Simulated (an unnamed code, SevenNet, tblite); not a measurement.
Zinc-blende CuI, lattice parameter a

Reference value: 6.053 ± 0.003 Å (measured, temperature not stated, no zero-point or thermal correction, sources range from 6.044 to 6.054; as tabulated in arXiv:2305.18931).

```csv
level (code),value (Å),difference (%)
IPEA1-xTB (tblite),6.262,+3.45
SevenNet-0 (SevenNet),6.054,+0.02
LDA (unnamed code),5.862,-3.16
PBE (unnamed code),6.079,+0.43
PBE-D4 (unnamed code),5.971,-1.35
r²SCAN (unnamed code),6.023,-0.50
PBE0 (unnamed code),6.088,+0.58
```

Leaving aside IPEA1-xTB, which was refitted to ionisation energies: The reference's temperature isn't stated, so close values are not ranked against it. Off by more than 1.25 % (a bound picked here): LDA (-3.16 %), PBE-D4 (-1.35 %).

The reference has no zero-point or thermal correction, while the calculations are for a static lattice, so the differences are not the levels' errors alone. A static lattice is as a rule a little smaller than the measured one.  IPEA1-xTB: this parameter set was refitted to ionisation energies, not structures. IPEA1-xTB: the run uses a supercell at the zone centre in place of a k mesh. Cutoffs and k meshes differ between the levels. The unnamed code's density-functional and Hartree–Fock values are scalar-relativistic unless marked +SOC, with PAW data made under PBE.

Machine-learned potentials (SevenNet-0) are trained on DFT data, which may include these solids.

Differences are worked out from the printed values.

The unnamed code is an electronic-structure program.
